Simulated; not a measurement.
Spinel CdIn₂S₄ was calculated with PBE (plane waves, PAW).

Run with plane-wave cutoff 520 eV, 6×6×6 k mesh, Fermi–Dirac smearing 0.01 eV, scalar-relativistic PAW data made under PBE.

Results at a series of volumes:

```json
[
 {"V (Å³/atom)": "22.919", "E − E_lowest (meV/atom)": "8.23"},
 {"V (Å³/atom)": "23.396", "E − E_lowest (meV/atom)": "1.98"},
 {"V (Å³/atom)": "23.874", "E − E_lowest (meV/atom)": "0.00"},
 {"V (Å³/atom)": "24.351", "E − E_lowest (meV/atom)": "1.82"},
 {"V (Å³/atom)": "24.828", "E − E_lowest (meV/atom)": "7.03"}
]
```

Q: Estimate the bulk modulus and its pressure derivative from these points.

A: V0 = 23.874 Å³/atom, B0 = 63.7 GPa, B′ = 4.8 (fit to the energies at full precision).

Shape and atoms are relaxed at each volume.

Measured, for comparison: bulk modulus 78 GPa (temperature not stated, not corrected to a static lattice, high-pressure X-ray diffraction (their note d); as tabulated in Krasnenko and Brik (2014), arXiv:1310.3228); equilibrium volume per atom 22.73 Å³/atom (temperature not stated, not corrected to a static lattice; as tabulated in Krasnenko and Brik (2014), arXiv:1310.3228). Computed (rounded) less measured: bulk modulus -18 %, equilibrium volume per atom +5.0 %.

Note: the bulk modulus comes from volumes at which shape and atoms were relaxed.

Spin–orbit coupling is not included.

Computing time: about 18 core-minutes (a rough figure).
